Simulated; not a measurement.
**The phosphorus atom (quartet): density functionals in def2-SVP**

What do functionals of several rungs give for the phosphorus atom (quartet)?

Program: an electronic-structure code, Gaussian basis. Level of theory: def2-SVP, all electrons in the functionals, frozen cores in the correlation of double hybrids and RPA. These are calculated values, not measurements.

The runs, in order: SPW92, PBE, BLYP, revPBE, r2SCAN, B97M-V, PBE0, B3LYP, r2SCANh, r2SCAN0, BHLYP, CAM-B3LYP, wB97X-V, wB97M-V, HSE06, B2PLYP, PBE-QIDH, RPA-PBE.

## 1. The atom

A free atom, in its lowest state of this spin that the program finds.

1 atom, charge 0, spin multiplicity 4.

No dispersion term is added; B97M-V, wB97X-V, wB97M-V hold VV10 nonlocal correlation. B3LYP takes the VWN-RPA correlation. HSE06 is the plane-wave form.

## 2. SPW92 (unrestricted)

Contents of in.yaml:

```yaml
crystal:
  periodic: [false, false, false]
  atoms:
    - {symbol: P, position_ang: [0.000000, 0.000000, 0.000000]}
basis:
  gaussian: {orbitals: def2-SVP}
magnetization: {spin_polarized: true, initial_magnetization: 3}
hamiltonian: {xc: {name: SPW92}}
```

Command:

```
> dft run in.yaml --threads 1 --pin off --events-out ev --progress --plain --max-ram 2393MiB
```

What it wrote:

```text
Functional definition: SPW92
  name "SPW92"
  cite "Dirac, Proc. Camb. Phil. Soc. 26, 376 (1930) doi:10.1017/S0305004100016108"
  cite "Slater, Phys. Rev. 81, 385 (1951) doi:10.1103/PhysRev.81.385"
  cite "Perdew & Wang, Phys. Rev. B 45, 13244 (1992) doi:10.1103/PhysRevB.45.13244"
  exchange = slater_x
  correlation = pw_c
159 factors; their error is unknown
mean field evaluation 1: about -9248.2020 eV, gradient 2.6e0 eV
mean field evaluation 2: about -9248.2413 eV, gradient 1.6e0 eV
mean field evaluation 4: about -9248.2577 eV, gradient 4.3e-2 eV
mean field evaluation 8: about -9248.2529 eV, gradient 1.4e-5 eV
mean field -9248.25290758 eV, -339.8670256628 hartree, gradient 1.4e-5 eV, S^2 3.750374; 0 other end points of the search recorded, 0 dependent functions left out
reference -9248.25292116 eV, -339.8670261616 hartree; 9, 6 occupied and 9, 12 virtual orbitals, 159 factors
Total energy: -9248.25292116 eV, -339.8670261616 hartree
```

Run time: 0.09 s. Hardware: 1 thread of Intel Xeon 6975P-C, shared host.

From the report: ⟨S²⟩ of the determinant 3.750 (pure quartet: 3.75).

## 3. PBE (unrestricted)

in.yaml, as its differences from that of step 2:

```diff
@@ -7,2 +7,3 @@
 magnetization: {spin_polarized: true, initial_magnetization: 3}
-hamiltonian: {xc: {name: SPW92}}
+hamiltonian: {xc: {name: PBE}}
+output: {orbitals: {seedname: orbitals}}
```

Same command.

What it wrote:

```text
Functional definition: PBE
  name "PBE"
  cite "Perdew, Burke & Ernzerhof, Phys. Rev. Lett. 77, 3865 (1996) doi:10.1103/PhysRevLett.77.3865"
  parent pbe
  parameter kappa = 0.804
  parameter beta = 0.06672455060314922
  exchange = pbe_x(kappa = kappa, mu = beta*pi^2/3)
  correlation = pbe_c(beta = beta)
159 factors; their error is unknown
mean field evaluation 1: about -9278.7061 eV, gradient 2.5e0 eV
mean field evaluation 2: about -9278.7459 eV, gradient 1.4e0 eV
mean field evaluation 4: about -9278.7534 eV, gradient 3.7e-2 eV
mean field evaluation 8: about -9278.7534 eV, gradient 1.7e-5 eV
mean field -9278.75344932 eV, -340.9878998975 hartree, gradient 1.7e-5 eV, S^2 3.750080; 0 other end points of the search recorded, 0 dependent functions left out
reference -9278.75346538 eV, -340.9879004878 hartree; 9, 6 occupied and 9, 12 virtual orbitals, 159 factors
Total energy: -9278.75346538 eV, -340.9879004878 hartree
```

Run time: 0.12 s. Hardware: 1 thread of Intel Xeon 6975P-C, shared host.

From the report: ⟨S²⟩ of the determinant 3.750 (pure quartet: 3.75).

## 4. BLYP (unrestricted)

in.yaml, as its differences from that of step 3:

```diff
@@ -7,3 +7,2 @@
 magnetization: {spin_polarized: true, initial_magnetization: 3}
-hamiltonian: {xc: {name: PBE}}
-output: {orbitals: {seedname: orbitals}}
+hamiltonian: {xc: {name: BLYP}}
```

The command is unchanged.

What it wrote:

```text
Functional definition: BLYP
  name "BLYP"
  cite "Becke, Phys. Rev. A 38, 3098 (1988) doi:10.1103/PhysRevA.38.3098"
  cite "Lee, Yang & Parr, Phys. Rev. B 37, 785 (1988) doi:10.1103/PhysRevB.37.785"
  parameter beta = 0.0042
  parameter a = 0.04918
  parameter b = 0.132
  parameter c = 0.2533
  parameter d = 0.349
  exchange = b88_x(beta = beta)
  correlation = lyp_c(a = a, b = b, c = c, d = d)
159 factors; their error is unknown
mean field evaluation 1: about -9283.0361 eV, gradient 2.9e0 eV
mean field evaluation 2: about -9283.0854 eV, gradient 1.8e0 eV
mean field evaluation 4: about -9283.1060 eV, gradient 4.6e-2 eV
mean field evaluation 8: about -9283.1014 eV, gradient 2.3e-5 eV
mean field -9283.10143060 eV, -341.1476852624 hartree, gradient 2.3e-5 eV, S^2 3.750306; 0 other end points of the search recorded, 0 dependent functions left out
reference -9283.10159107 eV, -341.1476911597 hartree; 9, 6 occupied and 9, 12 virtual orbitals, 159 factors
Total energy: -9283.10159107 eV, -341.1476911597 hartree
```

Run time: 0.12 s. Hardware: 1 thread of Intel Xeon 6975P-C, shared host.

From the report: ⟨S²⟩ of the determinant 3.750 (pure quartet: 3.75).

## 5. revPBE (unrestricted)

in.yaml, as its differences from that of step 4:

```diff
@@ -7,2 +7,2 @@
 magnetization: {spin_polarized: true, initial_magnetization: 3}
-hamiltonian: {xc: {name: BLYP}}
+hamiltonian: {xc: {name: revPBE}}
```

The command is unchanged.

What it wrote:

```text
Functional definition: revPBE
  name "revPBE"
  cite "Zhang & Yang, Phys. Rev. Lett. 80, 890 (1998) doi:10.1103/PhysRevLett.80.890"
  cite "Perdew, Burke & Ernzerhof, Phys. Rev. Lett. 77, 3865 (1996) doi:10.1103/PhysRevLett.77.3865"
  parameter kappa = 1.245
  parameter beta = 0.06672455060314922
  exchange = pbe_x(kappa = kappa, mu = beta*pi^2/3)
  correlation = pbe_c(beta = beta)
159 factors; their error is unknown
mean field evaluation 1: about -9281.3837 eV, gradient 2.4e0 eV
mean field evaluation 2: about -9281.4207 eV, gradient 1.3e0 eV
mean field evaluation 4: about -9281.4262 eV, gradient 3.4e-2 eV
mean field evaluation 8: about -9281.4262 eV, gradient 1.4e-5 eV
mean field -9281.42618869 eV, -341.0861212576 hartree, gradient 1.4e-5 eV, S^2 3.750126; 0 other end points of the search recorded, 0 dependent functions left out
reference -9281.42620859 eV, -341.0861219889 hartree; 9, 6 occupied and 9, 12 virtual orbitals, 159 factors
Total energy: -9281.42620859 eV, -341.0861219889 hartree
```

It took 0.12 s on 1 thread of Intel Xeon 6975P-C, shared host.

From the report: ⟨S²⟩ of the determinant 3.750 (pure quartet: 3.75).

## 6. r2SCAN (unrestricted)

in.yaml, as its differences from that of step 5:

```diff
@@ -7,2 +7,2 @@
 magnetization: {spin_polarized: true, initial_magnetization: 3}
-hamiltonian: {xc: {name: revPBE}}
+hamiltonian: {xc: {name: r2SCAN}}
```

Launched as before.

What it wrote:

```text
Functional definition: r2SCAN
  name "r2SCAN"
  cite "Furness, Kaplan, Ning, Perdew & Sun, J. Phys. Chem. Lett. 11, 8208 (2020) doi:10.1021/acs.jpclett.0c02405"
  cite "Furness, Kaplan, Ning, Perdew & Sun, J. Phys. Chem. Lett. 11, 9248 (2020) doi:10.1021/acs.jpclett.0c03077"
  parent r2scan
  parameter k0 = 0.174
  parameter k1 = 0.065
  parameter a1 = 4.9479
  exchange = r2scan_x(k0 = k0, k1 = k1, a1 = a1)
  correlation = r2scan_c
159 factors; their error is unknown
mean field evaluation 1: about -9282.4805 eV, gradient 2.1e0 eV
mean field evaluation 2: about -9282.5143 eV, gradient 9.1e-1 eV
mean field evaluation 4: about -9282.5194 eV, gradient 1.2e-2 eV
mean field evaluation 8: about -9282.5140 eV, gradient 8.6e-6 eV
mean field -9282.51403519 eV, -341.1260988792 hartree, gradient 7.1e-6 eV, S^2 3.750189; 0 other end points of the search recorded, 0 dependent functions left out
reference -9282.51404092 eV, -341.1260990898 hartree; 9, 6 occupied and 9, 12 virtual orbitals, 159 factors
Total energy: -9282.51404092 eV, -341.1260990898 hartree
```

Run time: 0.33 s. Hardware: 1 thread of Intel Xeon 6975P-C, shared host.

From the report: ⟨S²⟩ of the determinant 3.750 (pure quartet: 3.75).

## 7. B97M-V (unrestricted)

in.yaml, as its differences from that of step 6:

```diff
@@ -7,2 +7,2 @@
 magnetization: {spin_polarized: true, initial_magnetization: 3}
-hamiltonian: {xc: {name: r2SCAN}}
+hamiltonian: {xc: {name: B97M-V}}
```

The command is unchanged.

What it wrote, cut to the lines that bear on the results:

```text
Functional definition: B97M-V
  name "B97M-V"
  cite "Mardirossian & Head-Gordon, J. Chem. Phys. 142, 074111 (2015) doi:10.1063/1.4907719"
  cite "Becke, J. Chem. Phys. 107, 8554 (1997) doi:10.1063/1.475007"
  cite "Vydrov & Van Voorhis, J. Chem. Phys. 133, 244103 (2010) doi:10.1063/1.3521275"
  # Of w^i u^j: cxij and so on, Table III.
[...]
  gx(w, u) = cx00 + cx01*u + cx02*u^2 + (cx10 + cx11*u)*w
  gss(w, u) = css00 + css02*u^2 + css10*w + (css32*w^3 + css42*w^4)*u^2
  gos(w, u) = cos00 + cos01*u + cos03*u^3 + cos10*w + cos32*w^3*u^2
[...]
      + integral(e_c_pw_mod_opposite_spin*gos(b97_w_opposite, b97_u_opposite)) + vv10(b, c)
159 factors; their error is unknown
[...]
mean field -9280.61151238 eV, -341.0561824554 hartree, gradient 7.3e-5 eV, S^2 3.752310; 0 other end points of the search recorded, 0 dependent functions left out
reference -9280.61153943 eV, -341.0561834497 hartree; 9, 6 occupied and 9, 12 virtual orbitals, 159 factors
Total energy: -9280.61153943 eV, -341.0561834497 hartree
```

Run time: 0.33 s. Hardware: 1 thread of Intel Xeon 6975P-C, shared host.

From the report: ⟨S²⟩ of the determinant 3.752 (pure quartet: 3.75).

## 8. PBE0 (unrestricted)

in.yaml, as its differences from that of step 7:

```diff
@@ -7,2 +7,3 @@
 magnetization: {spin_polarized: true, initial_magnetization: 3}
-hamiltonian: {xc: {name: B97M-V}}
+hamiltonian: {xc: {name: PBE0}}
+output: {orbitals: {seedname: orbitals}}
```

Launched as before.

What it wrote:

```text
Functional definition: PBE0
  name "PBE0"
  cite "Adamo & Barone, J. Chem. Phys. 110, 6158 (1999) doi:10.1063/1.478522"
  cite "Perdew, Burke & Ernzerhof, Phys. Rev. Lett. 77, 3865 (1996) doi:10.1103/PhysRevLett.77.3865"
  parent pbe
  parameter a = 0.25
  parameter kappa = 0.804
  parameter beta = 0.06672455060314922
  exchange = (1 - a)*pbe_x(kappa = kappa, mu = beta*pi^2/3) + a*exact_x
  correlation = pbe_c(beta = beta)
98 factors; integrals over basis functions are off by at most 6.7e-5 eV
mean field evaluation 1: about -9279.6366 eV, gradient 1.9e0 eV
mean field evaluation 2: about -9279.6631 eV, gradient 6.2e-1 eV
mean field evaluation 4: about -9279.6687 eV, gradient 5.2e-2 eV
mean field evaluation 8: about -9279.6687 eV, gradient 2.9e-6 eV
mean field -9279.66867924 eV, -341.0215339768 hartree, gradient 3.3e-6 eV, S^2 3.750063; 0 other end points of the search recorded, 0 dependent functions left out
reference -9279.66869124 eV, -341.0215344178 hartree; 9, 6 occupied and 9, 12 virtual orbitals, 98 factors
Total energy: -9279.66869124 eV, -341.0215344178 hartree
```

Wall time 0.12 s (1 thread of Intel Xeon 6975P-C, shared host).

From the report: ⟨S²⟩ of the determinant 3.750 (pure quartet: 3.75).

## 9. B3LYP (unrestricted)

in.yaml, as its differences from that of step 8:

```diff
@@ -7,3 +7,2 @@
 magnetization: {spin_polarized: true, initial_magnetization: 3}
-hamiltonian: {xc: {name: PBE0}}
-output: {orbitals: {seedname: orbitals}}
+hamiltonian: {xc: {name: B3LYP}}
```

Same command.

What it wrote, cut to the lines that bear on the results:

```text
Functional definition: B3LYP
  name "B3LYP"
  cite "Stephens, Devlin, Chabalowski & Frisch, J. Phys. Chem. 98, 11623 (1994) doi:10.1021/j100096a001"
  cite "Becke, Phys. Rev. A 38, 3098 (1988) doi:10.1103/PhysRevA.38.3098"
  cite "Lee, Yang & Parr, Phys. Rev. B 37, 785 (1988) doi:10.1103/PhysRevB.37.785"
  cite "Vosko, Wilk & Nusair, Can. J. Phys. 58, 1200 (1980) doi:10.1139/p80-159"
[...]
98 factors; integrals over basis functions are off by at most 6.7e-5 eV
[...]
mean field -9283.59901886 eV, -341.1659712936 hartree, gradient 4.3e-6 eV, S^2 3.750295; 0 other end points of the search recorded, 0 dependent functions left out
reference -9283.59913751 eV, -341.1659756541 hartree; 9, 6 occupied and 9, 12 virtual orbitals, 98 factors
Total energy: -9283.59913751 eV, -341.1659756541 hartree
```

It took 0.12 s on 1 thread of Intel Xeon 6975P-C, shared host.

From the report: ⟨S²⟩ of the determinant 3.750 (pure quartet: 3.75).

## 10. r2SCANh (unrestricted)

in.yaml, as its differences from that of step 9:

```diff
@@ -7,2 +7,2 @@
 magnetization: {spin_polarized: true, initial_magnetization: 3}
-hamiltonian: {xc: {name: B3LYP}}
+hamiltonian: {xc: {name: r2SCANh}}
```

The command is unchanged.

What it wrote, cut to the lines that bear on the results:

```text
Functional definition: r2SCANh
  name "r2SCANh"
  cite "Bursch, Neugebauer, Ehlert & Grimme, J. Chem. Phys. 156, 134105 (2022) doi:10.1063/5.0086040"
  cite "Furness, Kaplan, Ning, Perdew & Sun, J. Phys. Chem. Lett. 11, 8208 (2020) doi:10.1021/acs.jpclett.0c02405"
  cite "Furness, Kaplan, Ning, Perdew & Sun, J. Phys. Chem. Lett. 11, 9248 (2020) doi:10.1021/acs.jpclett.0c03077"
  parent r2scan
[...]
98 factors; integrals over basis functions are off by at most 6.7e-5 eV
[...]
mean field -9282.50775831 eV, -341.1258682082 hartree, gradient 1.8e-5 eV, S^2 3.750183; 0 other end points of the search recorded, 0 dependent functions left out
reference -9282.50776355 eV, -341.1258684005 hartree; 9, 6 occupied and 9, 12 virtual orbitals, 98 factors
Total energy: -9282.50776355 eV, -341.1258684005 hartree
```

It took 0.36 s on 1 thread of Intel Xeon 6975P-C, shared host.

From the report: ⟨S²⟩ of the determinant 3.750 (pure quartet: 3.75).

(Continued in part 2 of 2.)
